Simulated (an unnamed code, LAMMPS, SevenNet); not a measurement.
**How well does each level of theory give the elastic constant C44 of hcp Zn?**

Reference value: 45.9 GPa (measured, 0 K, extrapolated to 0 K; zero-point effects included; as tabulated in Galib et al. (2023), arXiv:2209.08184).

Q: Put these levels in order of the elastic constant C44 that they give for hcp Zn, smallest first: PBEsol (unnamed code), ReaxFF ZnOH (LAMMPS), SevenNet-l3i5 (SevenNet).

A: SevenNet-l3i5 (10.5 GPa), PBEsol (43.2 GPa), ReaxFF ZnOH (52.5 GPa)

Unless a cell is named, each level is at its own relaxed cell (ReaxFF ZnOH 14.69, SevenNet-l3i5 15.48, PBEsol 14.22 Å³/atom).

Differences against the reference: ReaxFF ZnOH +14.4 %, SevenNet-l3i5 -77 %, PBEsol -5.9 %.

The measured value isn't corrected to a static lattice, so vibrations enter the comparison.  Each level is taken at its own relaxed cell. The unnamed code's density-functional and Hartree–Fock values are scalar-relativistic unless marked +SOC, with PAW data made under PBE.

Empirical potentials (ReaxFF ZnOH) are fitted to chosen data, which need not cover the solid at hand: agreement can be built in, and what lay outside the fit can be far off. Machine-learned potentials (SevenNet-l3i5) are trained on DFT data, which may include these solids.

Differences are worked out from the printed values.
